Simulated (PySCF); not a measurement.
# N, N⁺, N²⁺, N³⁺: ionisation energies in dyall-av3z, part 4 of 4

Each state of nitrogen is computed at each level; their differences give the ionisation energy. How far do the methods differ?

PySCF 2.14.0; dyall-av3z, the spin-free X2C one-electron Hamiltonian (Gaussian nucleus). The scripts are equivalent inputs of a driver's runs.

## (8) N³⁺

Level: UHF.

Input file input.py:

```python
from pyscf import gto, scf, dft, mp, cc
import basis_set_exchange as bse
mol = gto.M(atom="N 0 0 0", charge=3, spin=0, symmetry="D2h",
            basis=gto.basis.parse(bse.get_basis("dyall-av3z", elements=["N"], fmt="nwchem")),
            nucmod="G")
mf = scf.UHF(mol).sfx2c1e()
mf.irrep_nelec = {'Ag': (2, 2)}
mf.kernel()
```

Output:

```text
damping factor = 0
level_shift factor = 0
DIIS = <class 'pyscf.scf.diis.CDIIS'>
diis_start_cycle = 1
diis_space = 10
diis_damp = 0
SCF conv_tol = 1e-09
SCF conv_tol_grad = None
number electrons alpha = 2  beta = 2
cycle= 1 E= -51.1121187817387  delta_E= -2.31e-11  |g|= 1.03e-06  |ddm|= 9.99e-06
converged SCF energy = -51.1121187817387  <S^2> = 1.3322676e-15  2S+1 = 1
```

It used 0.53 s of CPU time after the integrals (shared host).

Orbital energies by shell (radii are means over both spins):

```tsv
shell	electrons	mean orbital energy (eV)	spread (eV)	rms radius (bohr)
1s	2	-493.30	0	0.263
2s	2	-75.332	0	1.20
```

⟨S²⟩ = 0.000, ⟨L²⟩ = 0.00.

Level: LDA.

input.py, as changed from the run before:

```diff
@@ -5,3 +5,3 @@
             nucmod="G")
-mf = scf.UHF(mol).sfx2c1e()
+mf = dft.UKS(mol, xc="LDA,VWN").sfx2c1e()
 mf.irrep_nelec = {'Ag': (2, 2)}
```

Output:

```text
damping factor = 0
level_shift factor = 0
DIIS = <class 'pyscf.scf.diis.CDIIS'>
diis_start_cycle = 1
diis_space = 10
diis_damp = 0
SCF conv_tol = 1e-09
SCF conv_tol_grad = None
number electrons alpha = 2  beta = 2
XC functionals = LDA,VWN
    P. A. M. Dirac.,  Math. Proc. Cambridge Philos. Soc. 26, 376 (1930)
    F. Bloch.,  Z. Phys. 57, 545 (1929)
    S. H. Vosko, L. Wilk, and M. Nusair.,  Can. J. Phys. 58, 1200 (1980)
cycle= 1 E= -50.7506068309324  delta_E= -0.00443  |g|= 0.0255  |ddm|= 0.0301
cycle= 2 E= -50.750626789481  delta_E= -2e-05  |g|= 0.0025  |ddm|= 0.00275
cycle= 3 E= -50.7506270694485  delta_E= -2.8e-07  |g|= 4.41e-05  |ddm|= 0.000472
cycle= 4 E= -50.7506270697007  delta_E= -2.52e-10  |g|= 2.58e-07  |ddm|= 2.01e-05
converged SCF energy = -50.7506270697007  <S^2> = 4.4408921e-16  2S+1 = 1
```

CPU time 0.34 s on a shared host, the integrals not counted.

Level: PBE.

input.py, as changed from the run before:

```diff
@@ -5,3 +5,3 @@
             nucmod="G")
-mf = dft.UKS(mol, xc="LDA,VWN").sfx2c1e()
+mf = dft.UKS(mol, xc="PBE").sfx2c1e()
 mf.irrep_nelec = {'Ag': (2, 2)}
```

Output:

```text
damping factor = 0
level_shift factor = 0
DIIS = <class 'pyscf.scf.diis.CDIIS'>
diis_start_cycle = 1
diis_space = 10
diis_damp = 0
SCF conv_tol = 1e-09
SCF conv_tol_grad = None
number electrons alpha = 2  beta = 2
XC functionals = PBE
    J. P. Perdew, K. Burke, and M. Ernzerhof.,  Phys. Rev. Lett. 77, 3865 (1996)
    J. P. Perdew, K. Burke, and M. Ernzerhof.,  Phys. Rev. Lett. 78, 1396 (1997)
    J. P. Perdew, K. Burke, and M. Ernzerhof.,  Phys. Rev. Lett. 77, 3865 (1996)
    J. P. Perdew, K. Burke, and M. Ernzerhof.,  Phys. Rev. Lett. 78, 1396 (1997)
cycle= 1 E= -51.1610496270775  delta_E= -0.00247  |g|= 0.00733  |ddm|= 0.0616
cycle= 2 E= -51.161051044126  delta_E= -1.42e-06  |g|= 0.000461  |ddm|= 0.00155
cycle= 3 E= -51.1610510496546  delta_E= -5.53e-09  |g|= 9.38e-06  |ddm|= 4.29e-05
cycle= 4 E= -51.1610510496614  delta_E= -6.88e-12  |g|= 6.67e-07  |ddm|= 4.48e-06
converged SCF energy = -51.1610510496614  <S^2> = 2.220446e-16  2S+1 = 1
```

CPU time 0.45 s on a shared host, the integrals not counted.

Level: PBE0.

input.py, as changed from the run before:

```diff
@@ -5,3 +5,3 @@
             nucmod="G")
-mf = dft.UKS(mol, xc="PBE").sfx2c1e()
+mf = dft.UKS(mol, xc="PBE0").sfx2c1e()
 mf.irrep_nelec = {'Ag': (2, 2)}
```

Output:

```text
damping factor = 0
level_shift factor = 0
DIIS = <class 'pyscf.scf.diis.CDIIS'>
diis_start_cycle = 1
diis_space = 10
diis_damp = 0
SCF conv_tol = 1e-09
SCF conv_tol_grad = None
number electrons alpha = 2  beta = 2
XC functionals = PBE0
    C. Adamo and V. Barone.,  J. Chem. Phys. 110, 6158 (1999)
    M. Ernzerhof and G. E. Scuseria.,  J. Chem. Phys. 110, 5029 (1999)
cycle= 1 E= -51.173038317361  delta_E= -0.00135  |g|= 0.00479  |ddm|= 0.0525
cycle= 2 E= -51.1730386629067  delta_E= -3.46e-07  |g|= 0.000145  |ddm|= 0.00102
cycle= 3 E= -51.1730386637674  delta_E= -8.61e-10  |g|= 7.97e-06  |ddm|= 1.66e-05
converged SCF energy = -51.1730386637674  <S^2> = 6.6613381e-16  2S+1 = 1
```

It used 0.4 s of CPU time after the integrals (shared host).

Level: r2SCAN.

input.py, as changed from the run before:

```diff
@@ -5,3 +5,3 @@
             nucmod="G")
-mf = dft.UKS(mol, xc="PBE0").sfx2c1e()
+mf = dft.UKS(mol, xc="R2SCAN").sfx2c1e()
 mf.irrep_nelec = {'Ag': (2, 2)}
```

Output:

```text
damping factor = 0
level_shift factor = 0
DIIS = <class 'pyscf.scf.diis.CDIIS'>
diis_start_cycle = 1
diis_space = 10
diis_damp = 0
SCF conv_tol = 1e-09
SCF conv_tol_grad = None
number electrons alpha = 2  beta = 2
XC functionals = R2SCAN
    J. W. Furness, A. D. Kaplan, J. Ning, J. P. Perdew, and J. Sun.,  J. Phys. Chem. Lett. 11, 8208-8215 (2020)
    J. W. Furness, A. D. Kaplan, J. Ning, J. P. Perdew, and J. Sun.,  J. Phys. Chem. Lett. 11, 9248-9248 (2020)
    J. W. Furness, A. D. Kaplan, J. Ning, J. P. Perdew, and J. Sun.,  J. Phys. Chem. Lett. 11, 8208-8215 (2020)
    J. W. Furness, A. D. Kaplan, J. Ning, J. P. Perdew, and J. Sun.,  J. Phys. Chem. Lett. 11, 9248-9248 (2020)
cycle= 1 E= -51.1900123099679  delta_E= -0.00099  |g|= 0.00444  |ddm|= 0.0346
cycle= 2 E= -51.1900132259523  delta_E= -9.16e-07  |g|= 0.000263  |ddm|= 0.00186
cycle= 3 E= -51.1900132328358  delta_E= -6.88e-09  |g|= 2.33e-05  |ddm|= 0.000185
cycle= 4 E= -51.1900132329228  delta_E= -8.7e-11  |g|= 1.26e-06  |ddm|= 2.59e-05
converged SCF energy = -51.1900132329228  <S^2> = 1.3322676e-15  2S+1 = 1
```

CPU time 0.89 s on a shared host, the integrals not counted.

Level: revPBE.

input.py, as changed from the run before:

```diff
@@ -5,3 +5,3 @@
             nucmod="G")
-mf = dft.UKS(mol, xc="R2SCAN").sfx2c1e()
+mf = dft.UKS(mol, xc="PBE_R,PBE").sfx2c1e()
 mf.irrep_nelec = {'Ag': (2, 2)}
```

Output:

```text
damping factor = 0
level_shift factor = 0
DIIS = <class 'pyscf.scf.diis.CDIIS'>
diis_start_cycle = 1
diis_space = 10
diis_damp = 0
SCF conv_tol = 1e-09
SCF conv_tol_grad = None
number electrons alpha = 2  beta = 2
XC functionals = PBE_R,PBE
    Y. Zhang and W. Yang.,  Phys. Rev. Lett. 80, 890 (1998)
    J. P. Perdew, K. Burke, and M. Ernzerhof.,  Phys. Rev. Lett. 77, 3865 (1996)
    J. P. Perdew, K. Burke, and M. Ernzerhof.,  Phys. Rev. Lett. 78, 1396 (1997)
cycle= 1 E= -51.2231864075223  delta_E= -0.00217  |g|= 0.00509  |ddm|= 0.0839
cycle= 2 E= -51.2231871778589  delta_E= -7.7e-07  |g|= 0.000227  |ddm|= 0.0014
cycle= 3 E= -51.2231871799683  delta_E= -2.11e-09  |g|= 3.07e-06  |ddm|= 8.74e-05
cycle= 4 E= -51.2231871799687  delta_E= -4.05e-13  |g|= 4.26e-08  |ddm|= 1.01e-06
converged SCF energy = -51.2231871799687  <S^2> = -4.4408921e-16  2S+1 = 1
```

CPU time 0.48 s on a shared host, the integrals not counted.

Level: TPSSh.

input.py, as changed from the run before:

```diff
@@ -5,3 +5,3 @@
             nucmod="G")
-mf = dft.UKS(mol, xc="PBE_R,PBE").sfx2c1e()
+mf = dft.UKS(mol, xc="TPSSH").sfx2c1e()
 mf.irrep_nelec = {'Ag': (2, 2)}
```

Output:

```text
damping factor = 0
level_shift factor = 0
DIIS = <class 'pyscf.scf.diis.CDIIS'>
diis_start_cycle = 1
diis_space = 10
diis_damp = 0
SCF conv_tol = 1e-09
SCF conv_tol_grad = None
number electrons alpha = 2  beta = 2
XC functionals = TPSSH
    V. N. Staroverov, G. E. Scuseria, J. Tao, and J. P. Perdew.,  J. Chem. Phys. 119, 12129 (2003)
cycle= 1 E= -51.2354437711232  delta_E= -0.000844  |g|= 0.0028  |ddm|= 0.0784
cycle= 2 E= -51.2354439821736  delta_E= -2.11e-07  |g|= 7.87e-05  |ddm|= 0.0015
cycle= 3 E= -51.2354439824587  delta_E= -2.85e-10  |g|= 4.07e-06  |ddm|= 6.69e-05
converged SCF energy = -51.2354439824587  <S^2> = 4.4408921e-16  2S+1 = 1
```

CPU time 0.93 s on a shared host, the integrals not counted.

Level: BP86.

input.py, as changed from the run before:

```diff
@@ -5,3 +5,3 @@
             nucmod="G")
-mf = dft.UKS(mol, xc="TPSSH").sfx2c1e()
+mf = dft.UKS(mol, xc="B88,P86").sfx2c1e()
 mf.irrep_nelec = {'Ag': (2, 2)}
```

Output:

```text
damping factor = 0
level_shift factor = 0
DIIS = <class 'pyscf.scf.diis.CDIIS'>
diis_start_cycle = 1
diis_space = 10
diis_damp = 0
SCF conv_tol = 1e-09
SCF conv_tol_grad = None
number electrons alpha = 2  beta = 2
XC functionals = B88,P86
    A. D. Becke.,  Phys. Rev. A 38, 3098 (1988)
    J. P. Perdew.,  Phys. Rev. B 33, 8822 (1986)
cycle= 1 E= -51.2178253428946  delta_E= -0.00217  |g|= 0.00481  |ddm|= 0.0601
cycle= 2 E= -51.2178257679415  delta_E= -4.25e-07  |g|= 0.000193  |ddm|= 0.00166
cycle= 3 E= -51.2178257689231  delta_E= -9.82e-10  |g|= 8.95e-06  |ddm|= 4.13e-05
converged SCF energy = -51.2178257689231  <S^2> = 1.9984014e-15  2S+1 = 1
```

It used 0.33 s of CPU time after the integrals (shared host).

Level: PBEsol.

input.py, as changed from the run before:

```diff
@@ -5,3 +5,3 @@
             nucmod="G")
-mf = dft.UKS(mol, xc="B88,P86").sfx2c1e()
+mf = dft.UKS(mol, xc="PBEsol").sfx2c1e()
 mf.irrep_nelec = {'Ag': (2, 2)}
```

Output:

```text
damping factor = 0
level_shift factor = 0
DIIS = <class 'pyscf.scf.diis.CDIIS'>
diis_start_cycle = 1
diis_space = 10
diis_damp = 0
SCF conv_tol = 1e-09
SCF conv_tol_grad = None
number electrons alpha = 2  beta = 2
XC functionals = PBEsol
    J. P. Perdew, A. Ruzsinszky, G. I. Csonka, O. A. Vydrov, G. E. Scuseria, L. A. Constantin, X. Zhou, and K. Burke.,  Phys. Rev. Lett. 100, 136406 (2008)
    J. P. Perdew, A. Ruzsinszky, G. I. Csonka, O. A. Vydrov, G. E. Scuseria, L. A. Constantin, X. Zhou, and K. Burke.,  Phys. Rev. Lett. 100, 136406 (2008)
cycle= 1 E= -50.9636237064495  delta_E= -0.00255  |g|= 0.0141  |ddm|= 0.0624
cycle= 2 E= -50.9636291216068  delta_E= -5.42e-06  |g|= 0.00124  |ddm|= 0.00168
cycle= 3 E= -50.9636291820979  delta_E= -6.05e-08  |g|= 2.26e-05  |ddm|= 0.0002
cycle= 4 E= -50.9636291821514  delta_E= -5.35e-11  |g|= 3.8e-07  |ddm|= 1.08e-05
converged SCF energy = -50.9636291821514  <S^2> = -4.4408921e-16  2S+1 = 1
```

CPU time 0.44 s on a shared host, the integrals not counted.

## (9) N³⁺, continued

Level: MP2 (valence).

input.py, as its differences from that of step 8:

```diff
@@ -5,4 +5,5 @@
             nucmod="G")
-mf = dft.UKS(mol, xc="PBEsol").sfx2c1e()
+mf = scf.UHF(mol).sfx2c1e()
 mf.irrep_nelec = {'Ag': (2, 2)}
 mf.kernel()
+mp.UMP2(mf, frozen=1).kernel()
```

The driver printed no log here.

CPU time 0.25 s on a shared host, the integrals not counted.

With 2 electrons correlated, the MP2 correlation energy is -0.05229 hartree (0.00000 same spin, -0.05229 opposite spin); the SCS form gives -0.06275. Largest pairs of shells: 2s-2s -0.0523.

## (10) How the shells move

Highest occupied Hartree-Fock shell of each state: N 2p α at -15.528 eV; N⁺ 2p α at -30.375 eV; N²⁺ 2p α at -48.032 eV; N³⁺ 2s at -75.332 eV.

## (11) Differences of total energies

Ionisation energy: N [He] 2s2 2p3 (4S) → N⁺ [He] 2s2 2p2 (3P).

```tsv
method	value (eV)	error (eV)	CPU time, both states (s)
UHF	13.889	-0.656	4.4
LDA	15.004	+0.459	1
PBE	14.727	+0.182	1.6
PBE0	14.697	+0.152	1.9
r2SCAN	14.809	+0.264	3.2
revPBE	14.655	+0.110	1.6
TPSSh	14.663	+0.118	3.7
BP86	14.751	+0.206	1.5
PBEsol	14.742	+0.197	1.7
MP2 (valence)	14.580	+0.035	5.1
SCS-MP2 (valence)	14.320	-0.225	5.1
```

Reference: 14.545 eV (measured; NIST levels, between the centres of gravity of the two terms). Errors of the correlated levels include the incompleteness of this basis.

Ionisation energy: N⁺ [He] 2s2 2p2 (3P) → N²⁺ [He] 2s2 2p1 (2P).

```tsv
method	value (eV)	less the reference (eV)	CPU time, both states (s)
UHF	29.203	-0.399	4.7
LDA	30.058	+0.457	1
PBE	29.899	+0.298	1.6
PBE0	29.909	+0.308	2
r2SCAN	30.136	+0.534	2.9
revPBE	29.836	+0.235	1.5
TPSSh	29.849	+0.247	3.4
BP86	29.931	+0.330	1.3
PBEsol	29.826	+0.224	1.4
MP2 (valence)	29.623	+0.022	5.3
SCS-MP2 (valence)	29.483	-0.118	5.3
```

Reference: 29.601 eV (semi-empirical (NIST evaluation); NIST Atomic Spectra Database, ionization energies). Errors of the correlated levels include the incompleteness of this basis.

Ionisation energy: N²⁺ [He] 2s2 2p1 (2P) → N³⁺ [He] 2s2 (1S).

```tsv
method	value (eV)	less the reference (eV)	CPU time, both states (s)
UHF	47.295	-0.136	2.9
LDA	47.867	+0.437	0.84
PBE	48.022	+0.592	1.2
PBE0	48.005	+0.574	1.4
r2SCAN	48.215	+0.784	2.2
revPBE	47.980	+0.549	1.1
TPSSh	48.197	+0.766	2.4
BP86	48.072	+0.642	0.89
PBEsol	47.758	+0.327	1
MP2 (valence)	47.485	+0.054	3.4
SCS-MP2 (valence)	47.431	-0.000	3.4
```

Reference: 47.445 eV (semi-empirical (NIST evaluation); NIST Atomic Spectra Database, ionization energies). A first-order spin-orbit estimate (lowest level to lowest level, LS coupling) adds 0.015 eV; the last energy column includes it. Errors of the correlated levels include the incompleteness of this basis.

Times are CPU seconds on a shared host without the integrals; correlated rows include their Hartree-Fock run, whose time holds the symmetry-adapted start and any spin-orbit constants, while functionals begin from orbitals already made.

## (12) Outcome

What follows sums up all 4 parts.

```
              quantity                                                  value
  ionisation energy, N  UHF 13.889, MP2 (valence) 14.580 eV; reference 14.545
 ionisation energy, N⁺  UHF 29.203, MP2 (valence) 29.623 eV; reference 29.601
ionisation energy, N²⁺  UHF 47.295, MP2 (valence) 47.485 eV; reference 47.445
```

Each level's miss and price (over 1 difference):

```tsv
method	mean absolute miss against the measured value (with the measured fine structure taken into account where it is known) (eV)	CPU time, both states (s)
UHF	0.656	4.4
LDA	0.459	1
PBE	0.182	1.6
PBE0	0.152	1.9
r2SCAN	0.264	3.2
revPBE	0.110	1.6
TPSSh	0.118	3.7
BP86	0.206	1.5
PBEsol	0.197	1.7
MP2 (valence)	0.035	5.1
SCS-MP2 (valence)	0.225	5.1
```

**Reading.** MP2 (valence) lands nearest to the measured value (off by 0.03 eV); UHF misses by most (0.66 eV). In a finite basis a lower level can come nearest by cancelling errors. Hartree-Fock falls short because the species with more electrons holds more correlation energy, which it lacks. PBE is off by +0.18 eV. All values hold for this basis alone; no basis-set limit was taken. The dearest level timed, MP2 (valence), costs 4.9 times the cheapest, LDA, and differs from the measured value (with the measured fine structure taken into account where it is known) by 0.03 against 0.46 eV.
